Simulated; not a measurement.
# C2HSi (doublet): geometry optimisation

Where does this start of C2HSi (doublet) end when it is relaxed?

Computed with an electronic-structure code, Gaussian basis. Level: UKS PBE0/def2-TZVP.

### Step 1. The starting structure

4 atoms, charge 0, spin multiplicity 2.

Atoms are counted from 1 here; the program's logs count them from 0.

Bond lengths: C1–Si2 1.740 Å, Si2–C3 1.728 Å, C3–H4 1.072 Å. Angles: C1–Si2–C3 176.6°, Si2–C3–H4 140.2°.

Geometry (Å):

```xyz
4
C2HSi
C    -2.3686   -0.1739   -0.0018
Si   -0.6287   -0.2180    0.0002
C     1.0983   -0.1605   -0.0006
H     1.8991    0.5524    0.0022
```

The start was built by rule and, where that kept it together, relaxed with GFN2-xTB. Sticks and bond lists go by distance. 

### Step 2. Relaxation

The input, in.yaml:

```yaml
crystal:
  periodic: [false, false, false]
  atoms:
    - {symbol: C, position_ang: [-2.368617, -0.173895, -0.001812]}
    - {symbol: Si, position_ang: [-0.628734, -0.218014, 0.000221]}
    - {symbol: C, position_ang: [1.098291, -0.160505, -0.000628]}
    - {symbol: H, position_ang: [1.899061, 0.552415, 0.002219]}
basis:
  gaussian: {orbitals: def2-TZVP}
magnetization: {spin_polarized: true, initial_magnetization: 1}
hamiltonian: {xc: pbe0}
relax: {f_tol: 0.004, max_steps: 80}
```

Started as:

```
$ dft run in.yaml --threads 1 --pin off --events-out ev --progress --plain --max-ram 2176MiB
```

The log of the run:

```text
Functional definition: PBE0
  name "PBE0"
  cite "Adamo & Barone, J. Chem. Phys. 110, 6158 (1999) doi:10.1063/1.478522"
  cite "Perdew, Burke & Ernzerhof, Phys. Rev. Lett. 77, 3865 (1996) doi:10.1103/PhysRevLett.77.3865"
  parent pbe
  parameter a = 0.25
  parameter kappa = 0.804
  parameter beta = 0.06672455060314922
  exchange = (1 - a)*pbe_x(kappa = kappa, mu = beta*pi^2/3) + a*exact_x
  correlation = pbe_c(beta = beta)
672 factors; their error is unknown
mean field evaluation 1: about -9943.9884 eV, gradient 4.1e1 eV
mean field evaluation 2: about -9886.4553 eV, gradient 8.6e1 eV
mean field evaluation 4: about -9949.9485 eV, gradient 2.3e1 eV
mean field evaluation 8: about -9953.1058 eV, gradient 5.2e-1 eV
mean field evaluation 16: about -9953.4165 eV, gradient 1.5e-1 eV
mean field evaluation 32: about -9953.3520 eV, gradient 8.4e-1 eV
mean field evaluation 64: about -9953.2710 eV, gradient 9.8e-1 eV
mean field evaluation 96: about -9953.1968 eV, gradient 3.3e0 eV
mean field -9953.41675637 eV, -365.7813191284 hartree, gradient 8.1e-6 eV, S^2 1.460372; 10 other end points of the search recorded, 0 dependent functions left out
the calculation of the forces begins
reference -9953.41678105 eV, -365.7813200353 hartree; 14, 13 occupied and 91, 92 virtual orbitals, 672 factors
relax step   1: F+E_penalty+E_count = -9953.41675637 eV  Δ(F+E_penalty+E_count) = +0.000e0 eV  max|allowed force component| = 2.808e0 eV/Å  Δτ_max = 0.0000 Å  (335 SCF iters, accepted)
these checks for a lower state are left out or cut short: starts, cluster_reference, orbital_swaps, neighbouring_geometries, increment
672 factors; their error is unknown
mean field evaluation 128: about -9953.4334 eV, gradient 2.4e0 eV
mean field -9953.49623812 eV, -365.7842400290 hartree, gradient 8.8e-6 eV, S^2 1.448880; 1 other end points of the search recorded, 0 dependent functions left out
the calculation of the forces begins
reference -9953.49626263 eV, -365.7842409295 hartree; 14, 13 occupied and 91, 92 virtual orbitals, 672 factors
relax step   2: F+E_penalty+E_count = -9953.49623812 eV  Δ(F+E_penalty+E_count) = -7.948e-2 eV  max|allowed force component| = 1.599e0 eV/Å  Δτ_max = 0.0358 Å  (132 SCF iters, accepted)
these checks for a lower state are left out or cut short: starts, cluster_reference, orbital_swaps, neighbouring_geometries, increment
672 factors; their error is unknown
mean field evaluation 160: about -9953.0613 eV, gradient 7.8e0 eV
mean field -9953.56645068 eV, -365.7868202929 hartree, gradient 7.7e-7 eV, S^2 1.417850; 1 other end points of the search recorded, 0 dependent functions left out
the calculation of the forces begins
reference -9953.56647484 eV, -365.7868211806 hartree; 14, 13 occupied and 91, 92 virtual orbitals, 672 factors
relax step   3: F+E_penalty+E_count = -9953.56645068 eV  Δ(F+E_penalty+E_count) = -7.021e-2 eV  max|allowed force component| = 1.516e0 eV/Å  Δτ_max = 0.1446 Å  (192 SCF iters, accepted)
these checks for a lower state are left out or cut short: starts, cluster_reference, orbital_swaps, neighbouring_geometries, increment
672 factors; their error is unknown
mean field evaluation 192: about -9953.4900 eV, gradient 3.4e-2 eV
mean field evaluation 224: about -9953.5259 eV, gradient 1.3e-2 eV
mean field -9953.61069773 eV, -365.7884463418 hartree, gradient 4.6e-10 eV, S^2 1.444570; 1 other end points of the search recorded, 0 dependent functions left out
the calculation of the forces begins
reference -9953.61072177 eV, -365.7884472253 hartree; 14, 13 occupied and 91, 92 virtual orbitals, 672 factors
relax step   4: F+E_penalty+E_count = -9953.61069773 eV  Δ(F+E_penalty+E_count) = -4.425e-2 eV  max|allowed force component| = 1.604e0 eV/Å  Δτ_max = 0.1999 Å  (403 SCF iters, accepted)
these checks for a lower state are left out or cut short: starts, cluster_reference, orbital_swaps, neighbouring_geometries, increment
672 factors; their error is unknown
mean field evaluation 256: about -9953.5134 eV, gradient 8.4e-2 eV
mean field -9953.62529619 eV, -365.7889828253 hartree, gradient 1.1e-7 eV, S^2 1.428109; 1 other end points of the search recorded, 0 dependent functions left out
the calculation of the forces begins
reference -9953.62532054 eV, -365.7889837202 hartree; 14, 13 occupied and 91, 92 virtual orbitals, 672 factors
relax step   5: F+E_penalty+E_count = -9953.62529619 eV  Δ(F+E_penalty+E_count) = -1.460e-2 eV  max|allowed force component| = 3.249e-1 eV/Å  Δτ_max = 0.0963 Å  (301 SCF iters, accepted)
these checks for a lower state are left out or cut short: starts, cluster_reference, orbital_swaps, neighbouring_geometries, increment
672 factors; their error is unknown
mean field evaluation 288: about -9953.6327 eV, gradient 2.4e-5 eV
mean field -9953.63272350 eV, -365.7892557739 hartree, gradient 5.2e-8 eV, S^2 1.423068; 1 other end points of the search recorded, 0 dependent functions left out
the calculation of the forces begins
reference -9953.63274776 eV, -365.7892566655 hartree; 14, 13 occupied and 91, 92 virtual orbitals, 672 factors
relax step   6: F+E_penalty+E_count = -9953.63272350 eV  Δ(F+E_penalty+E_count) = -7.427e-3 eV  max|allowed force component| = 2.168e-1 eV/Å  Δτ_max = 0.0726 Å  (209 SCF iters, accepted)
these checks for a lower state are left out or cut short: starts, cluster_reference, orbital_swaps, neighbouring_geometries, increment
672 factors; their error is unknown
mean field evaluation 320: about -9953.6346 eV, gradient 1.5e-5 eV
mean field -9953.63463456 eV, -365.7893260043 hartree, gradient 6.7e-6 eV, S^2 1.423581; 1 other end points of the search recorded, 0 dependent functions left out
the calculation of the forces begins
reference -9953.63465888 eV, -365.7893268980 hartree; 14, 13 occupied and 91, 92 virtual orbitals, 672 factors
relax step   7: F+E_penalty+E_count = -9953.63463456 eV  Δ(F+E_penalty+E_count) = -1.911e-3 eV  max|allowed force component| = 2.941e-2 eV/Å  Δτ_max = 0.0545 Å  (281 SCF iters, accepted)
these checks for a lower state are left out or cut short: starts, cluster_reference, orbital_swaps, neighbouring_geometries, increment
672 factors; their error is unknown
mean field evaluation 352: about -9953.6347 eV, gradient 1.5e-1 eV
mean field evaluation 384: about -9953.5494 eV, gradient 2.4e-6 eV
mean field -9953.63476782 eV, -365.7893309013 hartree, gradient 5.5e-8 eV, S^2 1.422377; 1 other end points of the search recorded, 0 dependent functions left out
the calculation of the forces begins
reference -9953.63479214 eV, -365.7893317951 hartree; 14, 13 occupied and 91, 92 virtual orbitals, 672 factors
relax step   8: F+E_penalty+E_count = -9953.63476782 eV  Δ(F+E_penalty+E_count) = -1.333e-4 eV  max|allowed force component| = 1.246e-2 eV/Å  Δτ_max = 0.0074 Å  (325 SCF iters, accepted)
these checks for a lower state are left out or cut short: starts, cluster_reference, orbital_swaps, neighbouring_geometries, increment
672 factors; their error is unknown
mean field evaluation 416: about -9953.5509 eV, gradient 6.7e-5 eV
mean field -9953.63481236 eV, -365.7893325383 hartree, gradient 6.1e-8 eV, S^2 1.421550; 1 other end points of the search recorded, 0 dependent functions left out
the calculation of the forces begins
reference -9953.63483668 eV, -365.7893334321 hartree; 14, 13 occupied and 91, 92 virtual orbitals, 672 factors
relax step   9: F+E_penalty+E_count = -9953.63481236 eV  Δ(F+E_penalty+E_count) = -4.455e-5 eV  max|allowed force component| = 7.111e-3 eV/Å  Δτ_max = 0.0071 Å  (211 SCF iters, accepted)
these checks for a lower state are left out or cut short: starts, cluster_reference, orbital_swaps, neighbouring_geometries, increment
672 factors; their error is unknown
mean field -9953.63490919 eV, -365.7893360968 hartree, gradient 8.9e-8 eV, S^2 1.421303; 1 other end points of the search recorded, 0 dependent functions left out
the calculation of the forces begins
reference -9953.63493347 eV, -365.7893369891 hartree; 14, 13 occupied and 91, 92 virtual orbitals, 672 factors
relax step  10: F+E_penalty+E_count = -9953.63490919 eV  Δ(F+E_penalty+E_count) = -9.683e-5 eV  max|allowed force component| = 1.368e-2 eV/Å  Δτ_max = 0.0076 Å  (207 SCF iters, accepted)
these checks for a lower state are left out or cut short: starts, cluster_reference, orbital_swaps, neighbouring_geometries, increment
672 factors; their error is unknown
mean field evaluation 448: about -9953.6022 eV, gradient 9.5e-3 eV
mean field evaluation 480: about -9953.5574 eV, gradient 2.3e-9 eV
mean field -9953.63520673 eV, -365.7893470310 hartree, gradient 1.1e-7 eV, S^2 1.421667; 1 other end points of the search recorded, 0 dependent functions left out
the calculation of the forces begins
reference -9953.63523096 eV, -365.7893479215 hartree; 14, 13 occupied and 91, 92 virtual orbitals, 672 factors
relax step  11: F+E_penalty+E_count = -9953.63520673 eV  Δ(F+E_penalty+E_count) = -2.975e-4 eV  max|allowed force component| = 1.854e-2 eV/Å  Δτ_max = 0.0098 Å  (293 SCF iters, accepted)
these checks for a lower state are left out or cut short: starts, cluster_reference, orbital_swaps, neighbouring_geometries, increment
672 factors; their error is unknown
mean field -9953.63667246 eV, -365.7894008956 hartree, gradient 4.2e-7 eV, S^2 1.424963; 1 other end points of the search recorded, 0 dependent functions left out
the calculation of the forces begins
reference -9953.63669676 eV, -365.7894017885 hartree; 14, 13 occupied and 91, 92 virtual orbitals, 672 factors
relax step  12: F+E_penalty+E_count = -9953.63667246 eV  Δ(F+E_penalty+E_count) = -1.466e-3 eV  max|allowed force component| = 9.334e-2 eV/Å  Δτ_max = 0.0279 Å  (210 SCF iters, accepted)
these checks for a lower state are left out or cut short: starts, cluster_reference, orbital_swaps, neighbouring_geometries, increment
672 factors; their error is unknown
mean field evaluation 512: about -9953.4571 eV, gradient 4.3e-2 eV
mean field -9953.49127732 eV, -365.7840577229 hartree, gradient 7.5e-6 eV, S^2 1.421879; 1 other end points of the search recorded, 0 dependent functions left out
the calculation of the forces begins
reference -9953.49130181 eV, -365.7840586229 hartree; 14, 13 occupied and 91, 92 virtual orbitals, 672 factors
relax step  13: F+E_penalty+E_count = -9953.49127732 eV  Δ(F+E_penalty+E_count) = +1.454e-1 eV  max|allowed force component| = 2.435e0 eV/Å  Δτ_max = 0.1978 Å  (165 SCF iters, rejected (line search))
these checks for a lower state are left out or cut short: starts, cluster_reference, orbital_swaps, neighbouring_geometries, increment
672 factors; their error is unknown
mean field evaluation 544: about -9953.6394 eV, gradient 6.2e-4 eV
mean field -9953.63944886 eV, -365.7895029263 hartree, gradient 6.3e-6 eV, S^2 1.432341; 1 other end points of the search recorded, 0 dependent functions left out
the calculation of the forces begins
reference -9953.63947335 eV, -365.7895038266 hartree; 14, 13 occupied and 91, 92 virtual orbitals, 672 factors
relax step  14: F+E_penalty+E_count = -9953.63944886 eV  Δ(F+E_penalty+E_count) = -2.776e-3 eV  max|allowed force component| = 8.189e-2 eV/Å  Δτ_max = 0.0571 Å  (159 SCF iters, accepted)
these checks for a lower state are left out or cut short: starts, cluster_reference, orbital_swaps, neighbouring_geometries, increment
672 factors; their error is unknown
mean field evaluation 576: about -9953.5881 eV, gradient 1.5e-1 eV
mean field -9953.64037776 eV, -365.7895370628 hartree, gradient 8.4e-7 eV, S^2 1.431735; 1 other end points of the search recorded, 0 dependent functions left out
the calculation of the forces begins
reference -9953.64040228 eV, -365.7895379639 hartree; 14, 13 occupied and 91, 92 virtual orbitals, 672 factors
relax step  15: F+E_penalty+E_count = -9953.64037776 eV  Δ(F+E_penalty+E_count) = -9.289e-4 eV  max|allowed force component| = 1.458e-1 eV/Å  Δτ_max = 0.0472 Å  (196 SCF iters, accepted)
these checks for a lower state are left out or cut short: starts, cluster_reference, orbital_swaps, neighbouring_geometries, increment
672 factors; their error is unknown
mean field -9953.64124170 eV, -365.7895688122 hartree, gradient 1.9e-7 eV, S^2 1.430996; 1 other end points of the search recorded, 0 dependent functions left out
the calculation of the forces begins
reference -9953.64126620 eV, -365.7895697123 hartree; 14, 13 occupied and 91, 92 virtual orbitals, 672 factors
relax step  16: F+E_penalty+E_count = -9953.64124170 eV  Δ(F+E_penalty+E_count) = -8.639e-4 eV  max|allowed force component| = 1.129e-1 eV/Å  Δτ_max = 0.0157 Å  (197 SCF iters, accepted)
these checks for a lower state are left out or cut short: starts, cluster_reference, orbital_swaps, neighbouring_geometries, increment
672 factors; their error is unknown
mean field evaluation 608: about -9953.6355 eV, gradient 1.8e-1 eV
mean field -9953.63924696 eV, -365.7894955069 hartree, gradient 6.2e-6 eV, S^2 1.431165; 1 other end points of the search recorded, 0 dependent functions left out
the calculation of the forces begins
reference -9953.63927120 eV, -365.7894963976 hartree; 14, 13 occupied and 91, 92 virtual orbitals, 672 factors
relax step  17: F+E_penalty+E_count = -9953.63924696 eV  Δ(F+E_penalty+E_count) = +1.995e-3 eV  max|allowed force component| = 1.567e-1 eV/Å  Δτ_max = 0.0769 Å  (158 SCF iters, rejected (line search))
these checks for a lower state are left out or cut short: starts, cluster_reference, orbital_swaps, neighbouring_geometries, increment
672 factors; their error is unknown
mean field evaluation 640: about -9953.6422 eV, gradient 8.7e-6 eV
mean field -9953.64221615 eV, -365.7896046225 hartree, gradient 8.7e-6 eV, S^2 1.432080; 1 other end points of the search recorded, 0 dependent functions left out
the calculation of the forces begins
reference -9953.64224056 eV, -365.7896055195 hartree; 14, 13 occupied and 91, 92 virtual orbitals, 672 factors
relax step  18: F+E_penalty+E_count = -9953.64221615 eV  Δ(F+E_penalty+E_count) = -9.744e-4 eV  max|allowed force component| = 2.965e-2 eV/Å  Δτ_max = 0.0264 Å  (144 SCF iters, accepted)
these checks for a lower state are left out or cut short: starts, cluster_reference, orbital_swaps, neighbouring_geometries, increment
672 factors; their error is unknown
mean field evaluation 672: about -9953.5902 eV, gradient 1.3e-3 eV
mean field -9953.63956053 eV, -365.7895070301 hartree, gradient 7.1e-6 eV, S^2 1.430528; 1 other end points of the search recorded, 0 dependent functions left out
the calculation of the forces begins
reference -9953.63958486 eV, -365.7895079245 hartree; 14, 13 occupied and 91, 92 virtual orbitals, 672 factors
relax step  19: F+E_penalty+E_count = -9953.63956053 eV  Δ(F+E_penalty+E_count) = +2.656e-3 eV  max|allowed force component| = 6.660e-2 eV/Å  Δτ_max = 0.0449 Å  (145 SCF iters, rejected (line search))
these checks for a lower state are left out or cut short: starts, cluster_reference, orbital_swaps, neighbouring_geometries, increment
672 factors; their error is unknown
mean field -9953.64232047 eV, -365.7896084561 hartree, gradient 3.6e-6 eV, S^2 1.431015; 1 other end points of the search recorded, 0 dependent functions left out
the calculation of the forces begins
reference -9953.64234489 eV, -365.7896093535 hartree; 14, 13 occupied and 91, 92 virtual orbitals, 672 factors
relax step  20: F+E_penalty+E_count = -9953.64232047 eV  Δ(F+E_penalty+E_count) = -1.043e-4 eV  max|allowed force component| = 1.478e-2 eV/Å  Δτ_max = 0.0083 Å  (143 SCF iters, accepted)
these checks for a lower state are left out or cut short: starts, cluster_reference, orbital_swaps, neighbouring_geometries, increment
672 factors; their error is unknown
mean field evaluation 704: about -9953.6423 eV, gradient 4.6e-5 eV
mean field -9953.64232747 eV, -365.7896087136 hartree, gradient 3.9e-6 eV, S^2 1.431444; 1 other end points of the search recorded, 0 dependent functions left out
the calculation of the forces begins
reference -9953.64235189 eV, -365.7896096107 hartree; 14, 13 occupied and 91, 92 virtual orbitals, 672 factors
relax step  21: F+E_penalty+E_count = -9953.64232747 eV  Δ(F+E_penalty+E_count) = -7.005e-6 eV  max|allowed force component| = 8.589e-3 eV/Å  Δτ_max = 0.0019 Å  (115 SCF iters, accepted)
these checks for a lower state are left out or cut short: starts, cluster_reference, orbital_swaps, neighbouring_geometries, increment
672 factors; their error is unknown
mean field -9953.64232976 eV, -365.7896087975 hartree, gradient 7.3e-6 eV, S^2 1.431273; 1 other end points of the search recorded, 0 dependent functions left out
the calculation of the forces begins
reference -9953.64235417 eV, -365.7896096946 hartree; 14, 13 occupied and 91, 92 virtual orbitals, 672 factors
relax step  22: F+E_penalty+E_count = -9953.64232976 eV  Δ(F+E_penalty+E_count) = -2.285e-6 eV  max|allowed force component| = 1.624e-3 eV/Å  Δτ_max = 0.0007 Å  (119 SCF iters, accepted)
672 factors; their error is unknown
mean field evaluation 736: about -9941.6878 eV, gradient 4.6e1 eV
mean field evaluation 768: about -9953.6321 eV, gradient 9.1e-2 eV
mean field evaluation 800: about -9953.5954 eV, gradient 1.0e-2 eV
mean field evaluation 832: about -9953.5907 eV, gradient 1.7e-1 eV
mean field -9953.64232976 eV, -365.7896087975 hartree, gradient 7.3e-6 eV, S^2 1.431273; 12 other end points of the search recorded, 0 dependent functions left out
the calculation of the forces begins
reference -9953.64235417 eV, -365.7896096946 hartree; 14, 13 occupied and 91, 92 virtual orbitals, 672 factors
Total energy: -9953.64235417 eV, -365.7896096946 hartree
Atom 0 at    -2.314233    -0.497043    -0.084040 Å, force    -0.000166    -0.000060    -0.000108 eV/Å
Atom 1 at    -0.673919     0.243426     0.102866 Å, force    -0.000888     0.000128     0.000067 eV/Å
Atom 2 at     0.973721     0.029350     0.087682 Å, force     0.001624     0.000124     0.000159 eV/Å
Atom 3 at     2.014431     0.224268    -0.106508 Å, force    -0.000571    -0.000192    -0.000117 eV/Å
Dipole moment:     0.393830     0.283628     0.023270 e Å
```

It took 4.9 min on 1 thread of Intel Xeon Platinum 8488C, shared host; peak memory 0.27 GiB.

Relaxation path: (the energy doesn't fall at every step)

```csv
step,energy from step 1 (eV),largest force component (eV/Å)
1,0.0000,2.8075
2,-0.0795,1.5995
3,-0.1497,1.5163
4,-0.1939,1.6042
5,-0.2085,0.3249
6,-0.2160,0.2168
7,-0.2179,0.0294
8,-0.2180,0.0125
9,-0.2181,0.0071
10,-0.2182,0.0137
11,-0.2185,0.0185
12,-0.2199,0.0933
13,-0.0745,2.4345
14,-0.2227,0.0819
15,-0.2236,0.1458
16,-0.2245,0.1129
17,-0.2225,0.1567
18,-0.2255,0.0297
19,-0.2228,0.0666
20,-0.2256,0.0148
21,-0.2256,0.0086
22,-0.2256,0.0016
```

Bond lengths before and after, largest changes first:

```csv
bond,before (Å),after (Å),change (Å)
C1–Si2,1.740,1.809,+0.069
Si2–C3,1.728,1.662,-0.066
C3–H4,1.072,1.076,+0.004
```

Mulliken charges at the end point, from the report:

```csv
atom,value (e)
C1,-0.19
Si2,0.28
C3,-0.28
H4,0.19
```

At the end: Bond lengths: C1–Si2 1.809 Å, Si2–C3 1.662 Å, C3–H4 1.076 Å. Angles: C1–Si2–C3 147.7°, Si2–C3–H4 159.6°.

### Step 3. Outcome

| quantity | value |
| --- | --- |
| steps | 22 |
| energy gained | 0.226 eV |
| shift from the start (rms) | 0.238 Å |
| total energy | -9953.6424 eV |
| dipole moment | 2.33 D |
| ⟨S²⟩ | 1.431 |

**Reading.** The bonds of the start are those of the end. C1–Si2 went from 1.740 to 1.809 Å. The determinant is spin-contaminated (excess 0.68). No vibrations were run, so this is a stationary point, not a proven minimum, and this spin need not be the ground state's.
